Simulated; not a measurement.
Q: ZrSe2 (CdI2 type, space group No. 164) is relaxed with PBE+D3(BJ) (plane waves, PAW). What lattice parameters of the conventional cell result?

A: a = 3.736 Å, c = 6.035 Å.

Q: Give the free coordinates with the occupied sites.

A: In one choice of origin and axes:

```tsv
atom	site	symmetry	x	y	z
Zr	1a	-3m.	0.0000	0.0000	0.0000
Se	2d	3m.	0.3333	0.6667	0.2648
```

Q: Is it a metal or does it have a gap at this level?

A: No gap at this level.

Measured, for comparison: gap (eV) 1.18 [fundamental, indirect; temperature not stated; sources disagree; as given in Miłosz Rybak, Tomasz Woźniak, Magdalena Birowska et al., Nanomaterials (2022), arXiv:2210.12074] against 0.00; a (Å) 3.770 [temperature not stated; as given in Torbjörn Björkman, The Journal of Chemical Physics (2014), arXiv:1406.2436] against 3.736; c (Å) 6.122 [temperature not stated; as given in Torbjörn Björkman, The Journal of Chemical Physics (2014), arXiv:1406.2436] against 6.035. The calculation is for a static lattice.

Space group P-3m1 (CdI2 type). Symmetry was held in the PBE+D3(BJ) relaxation; of distortions, only those at the zone centre were tested. No spin polarisation was allowed. Spin–orbit coupling is left out.

Potentials: the later of the program's two PAW sets.
